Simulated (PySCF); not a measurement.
# C2H2O: core binding energies at several levels of theory, part 2 of 3

PySCF 2.14.0. Atoms count from 0. Earlier steps stand in the parts before.

### Step 8. Core holes by ΔSCF: TPSS, X2C

The job: settings as JSON, then the geometry in Å.

```
{"job": {"kind": "xps", "xc": "TPSS"}, "charge": 0, "multiplicity": 1}
C     -0.644410    -0.063455     0.235460
C      0.599605    -0.076030    -0.189662
O      1.697016    -0.086181    -0.567075
H     -1.241505    -0.973467     0.180368
H     -1.062242     0.857859     0.641839
```

Level: delta-SCF UKS TPSS, pcX-2 on the ionised atom, pcseg-1 elsewhere, spin-free X2C.

Standard output:

```text
ground state, core basis on atom 0 (C), 83 functions
  cycle   1  E = -152.60985276  |g| = 6.74e-01
  cycle   2  E = -152.19380166  |g| = 1.60e+00
  cycle   3  E = -152.66767570  |g| = 3.60e-01
  cycle   4  E = -152.69851632  |g| = 9.24e-02
  cycle   5  E = -152.70051219  |g| = 3.06e-02
  cycle   6  E = -152.70078347  |g| = 4.82e-03
  cycle   7  E = -152.70079019  |g| = 1.90e-04
  E(ground) = -152.70085525 Eh
hole in C 1s of atom 0
  cycle   1  E = -141.44992167  |g| = 1.52e+00
  cycle   2  E = -140.36007449  |g| = 2.12e+00
  cycle   3  E = -141.63178588  |g| = 9.53e-01
  cycle   4  E = -141.89485517  |g| = 5.37e-01
  cycle   5  E = -141.99843119  |g| = 1.05e-01
  cycle   6  E = -142.00279218  |g| = 3.53e-02
  cycle   7  E = -142.00338419  |g| = 1.02e-02
  cycle   8  E = -142.00343026  |g| = 7.14e-04
  cycle   9  E = -142.00343093  |g| = 2.87e-04
  E(ion) = -142.00351900 Eh   <S^2> = 0.7628   hole on atom = 1.000   binding energy = 291.089 eV
ground state, core basis on atom 1 (C), 83 functions
  cycle   1  E = -152.70523573  |g| = 4.36e-01
  cycle   2  E = -152.70477688  |g| = 5.45e-02
  cycle   3  E = -152.70252969  |g| = 1.16e-01
  cycle   4  E = -152.70538161  |g| = 1.31e-02
  cycle   5  E = -152.70541931  |g| = 2.39e-03
  cycle   6  E = -152.70542076  |g| = 2.72e-04
  E(ground) = -152.70548235 Eh
hole in C 1s of atom 1
  cycle   1  E = -141.35214655  |g| = 1.51e+00
  cycle   2  E = -139.97221384  |g| = 2.23e+00
  cycle   3  E = -141.62344840  |g| = 6.87e-01
  cycle   4  E = -141.52625635  |g| = 8.37e-01
  cycle   5  E = -141.86499975  |g| = 2.47e-01
  cycle   6  E = -141.88748619  |g| = 4.35e-02
  cycle   7  E = -141.88836799  |g| = 7.41e-03
  cycle   8  E = -141.88841895  |g| = 2.88e-03
  cycle   9  E = -141.88844308  |g| = 9.86e-04
  cycle  10  E = -141.88844670  |g| = 3.81e-04
  E(ion) = -141.88854850 Eh   <S^2> = 0.7866   hole on atom = 1.000   binding energy = 294.344 eV
ground state, core basis on atom 2 (O), 83 functions
  cycle   1  E = -152.72647499  |g| = 6.98e-01
  cycle   2  E = -152.72258922  |g| = 1.51e-01
  cycle   3  E = -152.69284713  |g| = 4.19e-01
  cycle   4  E = -152.72688980  |g| = 1.30e-02
  cycle   5  E = -152.72692456  |g| = 6.23e-03
  cycle   6  E = -152.72693449  |g| = 1.07e-03
  cycle   7  E = -152.72693540  |g| = 2.39e-04
  E(ground) = -152.72657962 Eh
hole in O 1s of atom 2
  cycle   1  E = -132.06477660  |g| = 2.24e+00
  cycle   2  E = -130.78775327  |g| = 2.59e+00
  cycle   3  E = -132.42004158  |g| = 8.89e-01
  cycle   4  E = -132.60131555  |g| = 7.04e-01
  cycle   5  E = -132.87514079  |g| = 1.29e-01
  cycle   6  E = -132.88032307  |g| = 5.64e-02
  cycle   7  E = -132.88185428  |g| = 7.75e-03
  cycle   8  E = -132.88188810  |g| = 9.84e-04
  cycle   9  E = -132.88188887  |g| = 2.56e-04
  E(ion) = -132.88147254 Eh   <S^2> = 0.7593   hole on atom = 1.000   binding energy = 540.013 eV
```

Run time: 8.1 s. Hardware: 1 thread of Arm Neoverse N1, shared host; peak memory 0.32 GiB.

The holes in one table. −ε is the ground-state orbital energy:

| hole | stands for | environment | ΔSCF (eV) | −ε (eV) | ⟨S²⟩ | measured (eV) |
| --- | --- | --- | --- | --- | --- | --- |
| C1s on C0 | C0 | terminal carbon of a ketene | 291.09 | 272.2 | 0.763 | 291.13 |
| C1s on C1 | C1 | central carbon of a ketene | 294.34 | 274.9 | 0.787 | 294.73 |
| O1s on O2 | O2 | carbonyl oxygen | 540.01 | 515.9 | 0.759 | 540.25 |

Measured: gas; Reference energies for non-relativistic core ionization potentials, arXiv:2604.05920.

### Step 9. X-ray photoelectron lines: HF, X2C

Same as in step 8 but for these lines:

```diff
@@ -1,2 +1,2 @@
-{"job": {"kind": "xps", "xc": "TPSS"}, "charge": 0, "multiplicity": 1}
+{"job": {"kind": "xps", "xc": "HF"}, "charge": 0, "multiplicity": 1}
 C     -0.644410    -0.063455     0.235460
```

Level: delta-SCF UKS HF, pcX-2 on the ionised atom, pcseg-1 elsewhere, spin-free X2C.

Standard output:

```text
ground state, core basis on atom 0 (C), 83 functions
  cycle   1  E = -151.70772944  |g| = 5.89e-01
  cycle   2  E = -151.75119182  |g| = 4.49e-01
  cycle   3  E = -151.78824734  |g| = 6.26e-02
  cycle   4  E = -151.78946271  |g| = 2.06e-02
  cycle   5  E = -151.78966722  |g| = 7.71e-03
  cycle   6  E = -151.78970866  |g| = 3.43e-03
  cycle   7  E = -151.78972210  |g| = 1.16e-03
  cycle   8  E = -151.78972332  |g| = 2.38e-04
  E(ground) = -151.78972332 Eh
hole in C 1s of atom 0
  cycle   1  E = -140.54137361  |g| = 1.49e+00
  cycle   2  E = -140.87403028  |g| = 8.04e-01
  cycle   3  E = -141.08164972  |g| = 1.68e-01
  cycle   4  E = -141.09084415  |g| = 7.72e-02
  cycle   5  E = -141.09332747  |g| = 1.94e-02
  cycle   6  E = -141.09385139  |g| = 1.06e-02
  cycle   7  E = -141.09413227  |g| = 4.92e-03
  cycle   8  E = -141.09421033  |g| = 2.46e-03
  cycle   9  E = -141.09423301  |g| = 1.01e-03
  cycle  10  E = -141.09423693  |g| = 5.77e-04
  cycle  11  E = -141.09423843  |g| = 3.23e-04
  E(ion) = -141.09423843 Eh   <S^2> = 0.7920   hole on atom = 1.000   binding energy = 291.039 eV
ground state, core basis on atom 1 (C), 83 functions
  cycle   1  E = -151.79648479  |g| = 3.32e-02
  cycle   2  E = -151.79664383  |g| = 8.01e-03
  cycle   3  E = -151.79665746  |g| = 4.08e-03
  cycle   4  E = -151.79666086  |g| = 6.73e-04
  cycle   5  E = -151.79666100  |g| = 3.28e-04
  E(ground) = -151.79666100 Eh
hole in C 1s of atom 1
  cycle   1  E = -140.40780234  |g| = 1.47e+00
  cycle   2  E = -140.64378563  |g| = 9.56e-01
  cycle   3  E = -140.92516290  |g| = 2.04e-01
  cycle   4  E = -140.94243043  |g| = 7.26e-02
  cycle   5  E = -140.94634645  |g| = 4.06e-02
  cycle   6  E = -140.94939395  |g| = 3.43e-02
  cycle   7  E = -140.95347162  |g| = 3.34e-02
  cycle   8  E = -140.95375892  |g| = 3.34e-02
  cycle   9  E = -140.93303984  |g| = 3.05e-02
  cycle  10  E = -140.93060162  |g| = 2.08e-02
[... 30 cycles left out ...]
  cycle  41  E = -140.92714903  |g| = 2.67e-02
  cycle  42  E = -140.92727842  |g| = 2.61e-02
  cycle  43  E = -140.92710320  |g| = 3.18e-02
  cycle  44  E = -140.92870126  |g| = 2.27e-02
  cycle  45  E = -140.93317538  |g| = 1.92e-02
  cycle  46  E = -140.92923330  |g| = 1.84e-02
  cycle  47  E = -140.92185406  |g| = 3.24e-02
  cycle  48  E = -140.93140338  |g| = 1.83e-02
  cycle  49  E = -140.92847071  |g| = 1.90e-02
  cycle  50  E = -140.92398636  |g| = 2.56e-02
hole again with damping 0.5
  cycle   1  E = -140.40780234  |g| = 1.47e+00
  cycle   2  E = -140.64378563  |g| = 9.56e-01
  cycle   3  E = -140.93612332  |g| = 1.02e-01
  cycle   4  E = -140.94106761  |g| = 5.63e-02
  cycle   5  E = -140.94352707  |g| = 4.45e-02
  cycle   6  E = -140.94716341  |g| = 3.56e-02
  cycle   7  E = -140.95129175  |g| = 3.38e-02
  cycle   8  E = -140.95450934  |g| = 3.35e-02
  cycle   9  E = -140.95356818  |g| = 3.32e-02
  cycle  10  E = -140.93422910  |g| = 2.96e-02
[... 60 cycles left out ...]
  cycle  71  E = -140.89787682  |g| = 1.02e-01
  cycle  72  E = -140.91022250  |g| = 7.76e-02
  cycle  73  E = -140.92020874  |g| = 4.77e-02
  cycle  74  E = -140.92813748  |g| = 2.53e-02
  cycle  75  E = -140.93145687  |g| = 2.12e-02
  cycle  76  E = -140.92950246  |g| = 2.17e-02
  cycle  77  E = -140.93028496  |g| = 2.15e-02
  cycle  78  E = -140.92886385  |g| = 2.12e-02
  cycle  79  E = -140.92857141  |g| = 2.13e-02
  cycle  80  E = -140.92654340  |g| = 2.17e-02
hole again, all orbitals by overlap
  cycle   1  E = -140.40780234  |g| = 1.47e+00
  cycle   2  E = -140.64378563  |g| = 9.56e-01
  cycle   3  E = -140.93612332  |g| = 1.02e-01
  cycle   4  E = -140.94106761  |g| = 5.63e-02
  cycle   5  E = -140.94352707  |g| = 4.45e-02
  cycle   6  E = -140.94716341  |g| = 3.56e-02
  cycle   7  E = -140.95129175  |g| = 3.38e-02
  cycle   8  E = -140.95450934  |g| = 3.35e-02
  cycle   9  E = -140.95356818  |g| = 3.32e-02
  cycle  10  E = -140.93422910  |g| = 2.96e-02
[... 60 cycles left out ...]
  cycle  71  E = -140.89787682  |g| = 1.02e-01
  cycle  72  E = -140.91022250  |g| = 7.76e-02
  cycle  73  E = -140.92020874  |g| = 4.77e-02
  cycle  74  E = -140.92813748  |g| = 2.53e-02
  cycle  75  E = -140.93145687  |g| = 2.12e-02
  cycle  76  E = -140.92950246  |g| = 2.17e-02
  cycle  77  E = -140.93028496  |g| = 2.15e-02
  cycle  78  E = -140.92886385  |g| = 2.12e-02
  cycle  79  E = -140.92857141  |g| = 2.13e-02
  cycle  80  E = -140.92654340  |g| = 2.17e-02
  E(ion) = -140.92654340 Eh   <S^2> = 1.0311   hole on atom = 1.000   binding energy = 295.791 eV
ground state, core basis on atom 2 (O), 83 functions
  cycle   1  E = -151.81789967  |g| = 3.77e-02
  cycle   2  E = -151.81800563  |g| = 1.67e-02
  cycle   3  E = -151.81804609  |g| = 7.41e-03
  cycle   4  E = -151.81805571  |g| = 5.96e-04
  cycle   5  E = -151.81805592  |g| = 1.73e-04
  E(ground) = -151.81805592 Eh
hole in O 1s of atom 2
  cycle   1  E = -131.17188150  |g| = 2.20e+00
  cycle   2  E = -131.66387395  |g| = 1.21e+00
  cycle   3  E = -131.99024403  |g| = 1.21e-01
  cycle   4  E = -131.99601812  |g| = 3.22e-02
  cycle   5  E = -131.99677610  |g| = 1.57e-02
  cycle   6  E = -131.99712847  |g| = 7.41e-03
  cycle   7  E = -131.99720129  |g| = 3.57e-03
  cycle   8  E = -131.99724038  |g| = 2.67e-03
  cycle   9  E = -131.99727300  |g| = 2.39e-03
  cycle  10  E = -131.99731007  |g| = 2.25e-03
  cycle  11  E = -131.99744998  |g| = 1.61e-03
  cycle  12  E = -131.99754284  |g| = 5.69e-04
  cycle  13  E = -131.99753934  |g| = 4.47e-04
  E(ion) = -131.99753934 Eh   <S^2> = 0.8088   hole on atom = 1.000   binding energy = 539.344 eV
```

Run time: 15 s. Hardware: 1 thread of Arm Neoverse N1, shared host; peak memory 0.32 GiB.

Why it failed: The run did not converge. Numbers from the part that failed are no properties of the molecule.

### Step 10. Core holes by ΔSCF: CAM-B3LYP, X2C

Same as in step 9 but for these lines:

```diff
@@ -1,2 +1,2 @@
-{"job": {"kind": "xps", "xc": "HF"}, "charge": 0, "multiplicity": 1}
+{"job": {"kind": "xps", "xc": "CAM-B3LYP"}, "charge": 0, "multiplicity": 1}
 C     -0.644410    -0.063455     0.235460
```

Method: delta-SCF UKS CAM-B3LYP, pcX-2 on the ionised atom, pcseg-1 elsewhere, spin-free X2C.

Standard output:

```text
ground state, core basis on atom 0 (C), 83 functions
  cycle   1  E = -152.52340027  |g| = 6.40e-01
  cycle   2  E = -152.39794605  |g| = 1.08e+00
  cycle   3  E = -152.60419375  |g| = 1.15e-01
  cycle   4  E = -152.60695672  |g| = 3.61e-02
  cycle   5  E = -152.60727114  |g| = 6.30e-03
  cycle   6  E = -152.60728329  |g| = 1.89e-03
  cycle   7  E = -152.60728438  |g| = 5.21e-04
  cycle   8  E = -152.60728505  |g| = 1.06e-04
  E(ground) = -152.60726517 Eh
hole in C 1s of atom 0
  cycle   1  E = -141.35740505  |g| = 1.51e+00
  cycle   2  E = -141.15694450  |g| = 1.48e+00
  cycle   3  E = -141.82739331  |g| = 4.63e-01
  cycle   4  E = -141.88038721  |g| = 2.70e-01
  cycle   5  E = -141.90603603  |g| = 3.39e-02
  cycle   6  E = -141.90650442  |g| = 6.05e-03
  cycle   7  E = -141.90653838  |g| = 2.07e-03
  cycle   8  E = -141.90654725  |g| = 6.54e-04
  cycle   9  E = -141.90654864  |g| = 2.24e-04
  E(ion) = -141.90652659 Eh   <S^2> = 0.7615   hole on atom = 1.000   binding energy = 291.182 eV
ground state, core basis on atom 1 (C), 83 functions
  cycle   1  E = -152.61216893  |g| = 4.94e-02
  cycle   2  E = -152.61219187  |g| = 2.33e-02
  cycle   3  E = -152.61223316  |g| = 1.89e-02
  cycle   4  E = -152.61229340  |g| = 3.96e-03
  cycle   5  E = -152.61229702  |g| = 4.82e-04
  E(ground) = -152.61229937 Eh
hole in C 1s of atom 1
  cycle   1  E = -141.24237765  |g| = 1.50e+00
  cycle   2  E = -140.85329065  |g| = 1.66e+00
  cycle   3  E = -141.71739752  |g| = 3.85e-01
  cycle   4  E = -141.76567131  |g| = 1.43e-01
  cycle   5  E = -141.77055322  |g| = 7.65e-02
  cycle   6  E = -141.77331844  |g| = 1.33e-02
  cycle   7  E = -141.77359046  |g| = 6.86e-03
  cycle   8  E = -141.77383407  |g| = 3.76e-03
  cycle   9  E = -141.77394248  |g| = 1.88e-03
  cycle  10  E = -141.77396035  |g| = 5.11e-04
  cycle  11  E = -141.77396177  |g| = 3.23e-04
  E(ion) = -141.77398039 Eh   <S^2> = 0.8053   hole on atom = 1.000   binding energy = 294.926 eV
ground state, core basis on atom 2 (O), 83 functions
  cycle   1  E = -152.63323012  |g| = 7.56e-02
  cycle   2  E = -152.63290375  |g| = 5.49e-02
  cycle   3  E = -152.63316859  |g| = 3.79e-02
  cycle   4  E = -152.63341275  |g| = 3.39e-04
  cycle   5  E = -152.63341274  |g| = 9.25e-05
  E(ground) = -152.63315784 Eh
hole in O 1s of atom 2
  cycle   1  E = -131.97236688  |g| = 2.23e+00
  cycle   2  E = -131.77371381  |g| = 2.01e+00
  cycle   3  E = -132.73218276  |g| = 3.68e-01
  cycle   4  E = -132.76574191  |g| = 2.07e-01
  cycle   5  E = -132.78731728  |g| = 3.50e-02
  cycle   6  E = -132.78780865  |g| = 6.40e-03
  cycle   7  E = -132.78784513  |g| = 1.89e-03
  cycle   8  E = -132.78785090  |g| = 6.42e-04
  cycle   9  E = -132.78785201  |g| = 3.22e-04
  E(ion) = -132.78760138 Eh   <S^2> = 0.7591   hole on atom = 1.000   binding energy = 540.025 eV
```

Wall time 9.3 s (1 thread of Arm Neoverse N1, shared host); peak memory 0.35 GiB.

Binding energies by hole, beside the orbital energy of the ground state; the difference holds orbital relaxation and, for a density functional, its self-interaction error:

| hole | stands for | environment | ΔSCF (eV) | −ε (eV) | ⟨S²⟩ | measured (eV) |
| --- | --- | --- | --- | --- | --- | --- |
| C1s on C0 | C0 | terminal carbon of a ketene | 291.18 | 279.3 | 0.762 | 291.13 |
| C1s on C1 | C1 | central carbon of a ketene | 294.93 | 282.5 | 0.805 | 294.73 |
| O1s on O2 | O2 | carbonyl oxygen | 540.03 | 524.7 | 0.759 | 540.25 |

Measured: gas; Reference energies for non-relativistic core ionization potentials, arXiv:2604.05920.

### Step 11. Core holes by ΔSCF: SCAN, X2C

Same as in step 10 but for these lines:

```diff
@@ -1,2 +1,2 @@
-{"job": {"kind": "xps", "xc": "CAM-B3LYP"}, "charge": 0, "multiplicity": 1}
+{"job": {"kind": "xps", "basis": "pcX-1"}, "charge": 0, "multiplicity": 1}
 C     -0.644410    -0.063455     0.235460
```

With the program's defaults for keys left out, this is: delta-SCF UKS SCAN, pcX-1 on the ionised atom, pcseg-1 elsewhere, spin-free X2C.

Standard output:

```text
ground state, core basis on atom 0 (C), 62 functions
  cycle   1  E = -152.51445844  |g| = 5.86e-01
  cycle   2  E = -152.27186869  |g| = 1.26e+00
  cycle   3  E = -152.56527076  |g| = 2.75e-01
  cycle   4  E = -152.58250319  |g| = 6.95e-02
  cycle   5  E = -152.58370867  |g| = 2.01e-02
  cycle   6  E = -152.58382723  |g| = 2.65e-03
  cycle   7  E = -152.58382907  |g| = 3.38e-04
  E(ground) = -152.58925429 Eh
hole in C 1s of atom 0
  cycle   1  E = -141.33207633  |g| = 1.50e+00
  cycle   2  E = -140.50484916  |g| = 1.91e+00
  cycle   3  E = -141.55551324  |g| = 8.90e-01
  cycle   4  E = -141.81576038  |g| = 4.24e-01
  cycle   5  E = -141.87907072  |g| = 9.48e-02
  cycle   6  E = -141.88262046  |g| = 2.45e-02
  cycle   7  E = -141.88295208  |g| = 5.15e-03
  cycle   8  E = -141.88297293  |g| = 1.52e-03
  cycle   9  E = -141.88297666  |g| = 6.72e-04
  cycle  10  E = -141.88297755  |g| = 1.57e-04
  E(ion) = -141.88787326 Eh   <S^2> = 0.7693   hole on atom = 1.000   binding energy = 291.199 eV
ground state, core basis on atom 1 (C), 62 functions
  cycle   1  E = -152.58216676  |g| = 4.52e-02
  cycle   2  E = -152.58107752  |g| = 7.78e-02
  cycle   3  E = -152.58260022  |g| = 5.10e-03
  cycle   4  E = -152.58259457  |g| = 8.06e-03
  cycle   5  E = -152.58260769  |g| = 8.64e-04
  cycle   6  E = -152.58260752  |g| = 2.10e-04
  E(ground) = -152.58890333 Eh
hole in C 1s of atom 1
  cycle   1  E = -141.21509560  |g| = 1.49e+00
  cycle   2  E = -140.09002347  |g| = 2.05e+00
  cycle   3  E = -141.50793649  |g| = 6.62e-01
  cycle   4  E = -141.48807133  |g| = 7.11e-01
  cycle   5  E = -141.72960660  |g| = 2.39e-01
  cycle   6  E = -141.75121683  |g| = 3.17e-02
  cycle   7  E = -141.75211156  |g| = 1.21e-02
  cycle   8  E = -141.75244908  |g| = 9.10e-03
  cycle   9  E = -141.75279901  |g| = 4.30e-03
  cycle  10  E = -141.75284182  |g| = 1.82e-03
  cycle  11  E = -141.75284843  |g| = 4.72e-04
  E(ion) = -141.75718409 Eh   <S^2> = 0.8665   hole on atom = 1.000   binding energy = 294.746 eV
ground state, core basis on atom 2 (O), 62 functions
  cycle   1  E = -152.58615155  |g| = 4.10e-02
  cycle   2  E = -152.58550766  |g| = 6.52e-02
  cycle   3  E = -152.58638612  |g| = 1.61e-02
  cycle   4  E = -152.58639973  |g| = 1.12e-02
  cycle   5  E = -152.58643096  |g| = 2.07e-03
  cycle   6  E = -152.58643194  |g| = 1.81e-04
  E(ground) = -152.58843835 Eh
hole in O 1s of atom 2
  cycle   1  E = -131.92148197  |g| = 2.21e+00
  cycle   2  E = -130.95941545  |g| = 2.34e+00
  cycle   3  E = -132.32205058  |g| = 8.40e-01
  cycle   4  E = -132.53854533  |g| = 5.78e-01
  cycle   5  E = -132.72422636  |g| = 1.16e-01
  cycle   6  E = -132.72900468  |g| = 4.09e-02
  cycle   7  E = -132.72987168  |g| = 6.33e-03
  cycle   8  E = -132.72989989  |g| = 1.58e-03
  cycle   9  E = -132.72990594  |g| = 9.54e-04
  cycle  10  E = -132.72990999  |g| = 6.46e-04
  cycle  11  E = -132.72991155  |g| = 3.78e-04
  E(ion) = -132.73466538 Eh   <S^2> = 0.7676   hole on atom = 1.000   binding energy = 540.249 eV
```

Wall time 5.7 s (1 thread of Arm Neoverse N1, shared host); peak memory 0.35 GiB.

The holes in one table. −ε is the ground-state orbital energy:

| hole | stands for | environment | ΔSCF (eV) | −ε (eV) | ⟨S²⟩ | measured (eV) |
| --- | --- | --- | --- | --- | --- | --- |
| C1s on C0 | C0 | terminal carbon of a ketene | 291.20 | 273.8 | 0.769 | 291.13 |
| C1s on C1 | C1 | central carbon of a ketene | 294.75 (doubtful) | 276.9 | 0.866 | 294.73 |
| O1s on O2 | O2 | carbonyl oxygen | 540.25 | 518.3 | 0.768 | 540.25 |

Measured: gas; Reference energies for non-relativistic core ionization potentials, arXiv:2604.05920.

Doubtful: the ion did not converge, its hole moved, or its ⟨S²⟩ is well above 0.75.

### Step 12. Core-electron binding energies: SCAN, X2C

Same as in step 11 but for these lines:

```diff
@@ -1,2 +1,2 @@
-{"job": {"kind": "xps", "basis": "pcX-1"}, "charge": 0, "multiplicity": 1}
+{"job": {"kind": "xps", "basis": "cc-pCVTZ"}, "charge": 0, "multiplicity": 1}
 C     -0.644410    -0.063455     0.235460
```

Method: delta-SCF UKS SCAN, cc-pCVTZ on the ionised atom, pcseg-1 elsewhere, spin-free X2C.

Standard output:

```text
ground state, core basis on atom 0 (C), 81 functions
  cycle   1  E = -152.53537200  |g| = 5.88e-01
  cycle   2  E = -152.30042289  |g| = 1.25e+00
  cycle   3  E = -152.58615901  |g| = 2.79e-01
  cycle   4  E = -152.60369137  |g| = 6.89e-02
  cycle   5  E = -152.60482432  |g| = 2.29e-02
  cycle   6  E = -152.60498223  |g| = 2.79e-03
  cycle   7  E = -152.60498434  |g| = 3.67e-04
  E(ground) = -152.61061280 Eh
hole in C 1s of atom 0
  cycle   1  E = -141.35038711  |g| = 1.50e+00
  cycle   2  E = -140.49665588  |g| = 1.93e+00
  cycle   3  E = -141.57743052  |g| = 8.88e-01
  cycle   4  E = -141.83383239  |g| = 4.31e-01
  cycle   5  E = -141.89958808  |g| = 9.72e-02
  cycle   6  E = -141.90331989  |g| = 2.46e-02
  cycle   7  E = -141.90364671  |g| = 5.62e-03
  cycle   8  E = -141.90367051  |g| = 1.56e-03
  cycle   9  E = -141.90367427  |g| = 6.88e-04
  cycle  10  E = -141.90367435  |g| = 1.59e-04
  E(ion) = -141.90880983 Eh   <S^2> = 0.7700   hole on atom = 1.000   binding energy = 291.211 eV
ground state, core basis on atom 1 (C), 81 functions
  cycle   1  E = -152.60829171  |g| = 2.35e-02
  cycle   2  E = -152.60802777  |g| = 3.74e-02
  cycle   3  E = -152.60838254  |g| = 1.27e-02
  cycle   4  E = -152.60841538  |g| = 5.01e-03
  cycle   5  E = -152.60841952  |g| = 1.26e-03
  cycle   6  E = -152.60841884  |g| = 1.87e-04
  E(ground) = -152.61505006 Eh
hole in C 1s of atom 1
  cycle   1  E = -141.24164195  |g| = 1.49e+00
  cycle   2  E = -140.08796668  |g| = 2.07e+00
  cycle   3  E = -141.54250304  |g| = 6.54e-01
  cycle   4  E = -141.52306217  |g| = 7.03e-01
  cycle   5  E = -141.75673335  |g| = 2.43e-01
  cycle   6  E = -141.77890552  |g| = 3.21e-02
  cycle   7  E = -141.77979547  |g| = 1.24e-02
  cycle   8  E = -141.78012893  |g| = 9.28e-03
  cycle   9  E = -141.78045570  |g| = 4.65e-03
  cycle  10  E = -141.78054239  |g| = 1.81e-03
  cycle  11  E = -141.78054644  |g| = 9.49e-04
  cycle  12  E = -141.78054746  |g| = 2.47e-04
  E(ion) = -141.78516853 Eh   <S^2> = 0.8698   hole on atom = 1.000   binding energy = 294.696 eV
ground state, core basis on atom 2 (O), 81 functions
  cycle   1  E = -152.62848284  |g| = 4.83e-02
  cycle   2  E = -152.62566700  |g| = 1.24e-01
  cycle   3  E = -152.62888702  |g| = 1.15e-02
  cycle   4  E = -152.62890188  |g| = 5.89e-03
  cycle   5  E = -152.62891173  |g| = 6.92e-04
  cycle   6  E = -152.62891173  |g| = 7.84e-05
  E(ground) = -152.63054740 Eh
hole in O 1s of atom 2
  cycle   1  E = -131.95991466  |g| = 2.21e+00
  cycle   2  E = -130.97975134  |g| = 2.36e+00
  cycle   3  E = -132.36886445  |g| = 8.37e-01
  cycle   4  E = -132.57075336  |g| = 5.95e-01
  cycle   5  E = -132.76764401  |g| = 1.20e-01
  cycle   6  E = -132.77260815  |g| = 4.16e-02
  cycle   7  E = -132.77349280  |g| = 7.07e-03
  cycle   8  E = -132.77352769  |g| = 1.77e-03
  cycle   9  E = -132.77353411  |g| = 1.08e-03
  cycle  10  E = -132.77354000  |g| = 7.31e-04
  cycle  11  E = -132.77354308  |g| = 4.30e-04
  E(ion) = -132.77724796 Eh   <S^2> = 0.7689   hole on atom = 1.000   binding energy = 540.236 eV
```

It took 7.7 s on 1 thread of Arm Neoverse N1, shared host; peak memory 0.35 GiB.

The holes in one table. −ε is the ground-state orbital energy:

| hole | stands for | environment | ΔSCF (eV) | −ε (eV) | ⟨S²⟩ | measured (eV) |
| --- | --- | --- | --- | --- | --- | --- |
| C1s on C0 | C0 | terminal carbon of a ketene | 291.21 | 273.9 | 0.770 | 291.13 |
| C1s on C1 | C1 | central carbon of a ketene | 294.70 (doubtful) | 276.9 | 0.870 | 294.73 |
| O1s on O2 | O2 | carbonyl oxygen | 540.24 | 518.4 | 0.769 | 540.25 |

Measured: gas; Reference energies for non-relativistic core ionization potentials, arXiv:2604.05920.

Doubtful: the ion did not converge, its hole moved, or its ⟨S²⟩ is well above 0.75.

[end of part 2 of 3]
